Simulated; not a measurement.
In the unnamed program at the r²SCAN level (PAW), SnS in the orthorhombic phase (Pnma; Sn on 4c, S on 4c) relaxes to a = 11.345 Å, b = 3.956 Å, c = 4.554 Å. Sn has 3 nearest neighbours from 2.64 Å (trigonal pyramidal); S has 3 nearest neighbours from 2.64 Å (trigonal pyramidal). Against the elements it lies at -0.49 eV/atom, with no fitted shifts.

It is gapped at this level: 1.17 eV (indirect).

Measured, for comparison: gap (eV) 1.08 [compiled measured gap; temperature not stated; as given in Manish Kothakonda, Aaron D. Kaplan, Eric B. Isaacs et al., ACS Materials Au (2022), arXiv:2208.02841] against 1.17 (no spin–orbit coupling). The calculation is for a static lattice.

Symmetry was held in the r²SCAN relaxation. A crystal of weakly bound layers computed without a dispersion correction: the cell and the soft elastic constants depend strongly on that. The references are the lowest solids computed at this level, not always the standard phases. Scalar-relativistic: spin–orbit coupling is off unless named, which matters more the heavier the elements.

Potentials: the earlier of the program's two PAW sets. The files were generated under PBE; for other functionals the program regenerates the frozen cores, and for LDA and PBEsol the local potential too.
